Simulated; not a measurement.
# CH₂O₂S: a few dozen steps of dynamics

Aim: follow CH₂O₂S for 30 steps with a Nosé-Hoover thermostat (300 K) and see how far bonds stretch and how energy moves between motion and potential.

Method: revPBE/def2-SVP with D3(BJ) dispersion; program: unnamed code, Gaussian basis.

## Step 1: The geometry

The structure was relaxed beforehand with PBE0-D4/def2-TZVP.

SMILES `OC(O)=S`, 6 atoms, charge 0, spin multiplicity 1.

Atoms are counted from 1 here; the program's logs count them from 0.

Bond lengths: O1–C2 1.336 Å, O1–H5 0.966 Å, C2–O3 1.320 Å, C2–S4 1.626 Å, O3–H6 0.968 Å. Angles: C2–O1–H5 106.9°, O1–C2–O3 110.7°, O1–C2–S4 124.8°, O3–C2–S4 124.4°, C2–O3–H6 109.2°.

## Step 2: Dynamics

in.yaml

```yaml
crystal:
  periodic: [false, false, false]
  atoms:
    - {symbol: O, position_ang: [0.781640, 0.477432, -0.500515]}
    - {symbol: C, position_ang: [-0.308060, -0.123946, -0.016251]}
    - {symbol: O, position_ang: [-0.098578, -0.549265, 1.215352]}
    - {symbol: S, position_ang: [-1.704599, -0.310351, -0.827875]}
    - {symbol: H, position_ang: [0.567916, 0.764957, -1.398105]}
    - {symbol: H, position_ang: [0.803882, -0.323027, 1.481293]}
basis:
  gaussian: {orbitals: def2-SVP}
hamiltonian: {xc: {name: revPBE}, dispersion: d3bj}
md: {timestep: 2 fs, n_steps: 30, ensemble: nvt_nose_hoover, temperature: 300, initial_velocities: maxwell_boltzmann, seed: 794}
```

Launch:

```console
dft run in.yaml --threads 2 --pin off --events-out ev --progress --plain --max-ram 4352MiB
```

Standard output (excerpt; [...] marks lines left out):

```text
Functional definition: revPBE
  name "revPBE"
  cite "Zhang & Yang, Phys. Rev. Lett. 80, 890 (1998) doi:10.1103/PhysRevLett.80.890"
  cite "Perdew, Burke & Ernzerhof, Phys. Rev. Lett. 77, 3865 (1996) doi:10.1103/PhysRevLett.77.3865"
[...]
765 factors; their error is unknown
[...]
mean field -15988.23361069 eV, -587.5567479790 hartree, gradient 3.4e-5 eV, S^2 0.000000; 0 other end points of the search recorded, 0 dependent functions left out
[...]
reference -15988.23363575 eV, -587.5567488998 hartree; 20, 20 occupied and 50, 50 virtual orbitals, 765 factors
md step     0: t =     0.00 fs  T =   300.0 K  F+E_penalty+E_count = -15988.50900265 eV  E_kin = 0.155112 eV  conserved = -15988.35389066 eV  (26 SCF iters)
[...]
md step     7: t =    14.00 fs  T =   211.9 K  F+E_penalty+E_count = -15988.43780623 eV  E_kin = 0.109544 eV  conserved = -15988.32888569 eV  (29 SCF iters, 3 dispersion substeps)
[...]
md step    14: t =    28.00 fs  T =   192.9 K  F+E_penalty+E_count = -15988.44928453 eV  E_kin = 0.099747 eV  conserved = -15988.35171458 eV  (29 SCF iters, 3 dispersion substeps)
[...]
md step    21: t =    42.00 fs  T =   278.9 K  F+E_penalty+E_count = -15988.48944574 eV  E_kin = 0.144188 eV  conserved = -15988.35237269 eV  (29 SCF iters, 3 dispersion substeps)
[...]
md step    28: t =    56.00 fs  T =   209.2 K  F+E_penalty+E_count = -15988.42194081 eV  E_kin = 0.108177 eV  conserved = -15988.32624795 eV  (29 SCF iters, 3 dispersion substeps)
[...]
md step    29: t =    58.00 fs  T =   279.9 K  F+E_penalty+E_count = -15988.47526607 eV  E_kin = 0.144721 eV  conserved = -15988.34414434 eV  (28 SCF iters, 3 dispersion substeps)
[...]
md step    30: t =    60.00 fs  T =   191.7 K  F+E_penalty+E_count = -15988.40481663 eV  E_kin = 0.099097 eV  conserved = -15988.32041602 eV  (27 SCF iters, 3 dispersion substeps)
Total energy: -15988.40484148 eV, -587.5630405942 hartree
Atom 0 at     0.767671     0.481802    -0.526019 Å, force    -0.145242    -0.212129     0.358443 eV/Å
Atom 1 at    -0.300845    -0.157065     0.023714 Å, force    -0.525178     0.225332    -0.333254 eV/Å
Atom 2 at    -0.050687    -0.559419     1.289802 Å, force    -2.628106    -0.621444    -1.461148 eV/Å
Atom 3 at    -1.718771    -0.296402    -0.867341 Å, force     0.542922    -0.250413     0.865623 eV/Å
Atom 4 at     0.385838     0.744650    -1.393878 Å, force     0.271884     0.117602    -0.171971 eV/Å
Atom 5 at     0.812305    -0.259955     1.479219 Å, force     2.483720     0.741052     0.742306 eV/Å
Dipole moment:     0.594486     0.211809     0.096997 e Å
```

Wall time 14 s (2 threads of INTEL XEON PLATINUM 8581C at 2.30GHz, shared host).

## Step 3: The trajectory

Every 2 steps, with energies from the start:

```
time (fs)  T (K)  potential (meV)  conserved (meV)  O3–H6 (Å)
      0.0    300              0.0             0.00      0.968
      4.0    211             57.3            11.27      1.004
      8.0    175             70.7             6.04      0.985
     12.0    264             24.2             5.25      0.992
     16.0    240             39.9             8.16      0.999
     20.0    120             96.4             2.19      0.974
     24.0    110            111.4            11.62      1.010
     28.0    193             59.7             2.18      0.959
     32.0    223             56.4            13.18      1.023
     36.0    238             53.7            16.94      0.943
     40.0    239             58.6            20.64      1.031
     44.0    207             89.9            33.82      0.931
     48.0    145            117.9            28.21      1.034
     52.0    146            132.0            41.70      0.928
     56.0    209             87.1            27.64      1.036
     60.0    192            104.2            33.48      0.933
```

Positions (Å) and forces (eV/Å) at 60.0 fs:

```xyz
6

O     0.768    0.482   -0.526   -0.145   -0.212    0.358
C    -0.301   -0.157    0.024   -0.525    0.225   -0.333
O    -0.051   -0.559    1.290   -2.628   -0.621   -1.461
S    -1.719   -0.296   -0.867    0.543   -0.250    0.866
H     0.386    0.745   -1.394    0.272    0.118   -0.172
H     0.812   -0.260    1.479    2.484    0.741    0.742
```

## Step 4: Results

| quantity | value |
| --- | --- |
| length | 30 steps of 2.0 fs |
| temperature, first and last frame | 300, 192 K |
| temperature, second half | mean 222 K, from 145 to 280 K |
| swing of the potential | 150 meV |
| largest change of the conserved energy | 41.70 meV |
| range of O3–H6 | 0.928 to 1.036 Å |

**Reading.** The temperature starts at 300 K and ranges from 55 to 300 K; in so small a system it swings widely. The conserved energy moves by 41.70 meV, 27.8 % of the potential's swing: the step is long for the fastest motion. O3–H6 swings most, by 0.11 Å; no bond breaks. A run of 60 fs gives no averages.

Hardware used: 2 threads of Intel Xeon Platinum 8581C. The machine was shared, and the program was a development build.
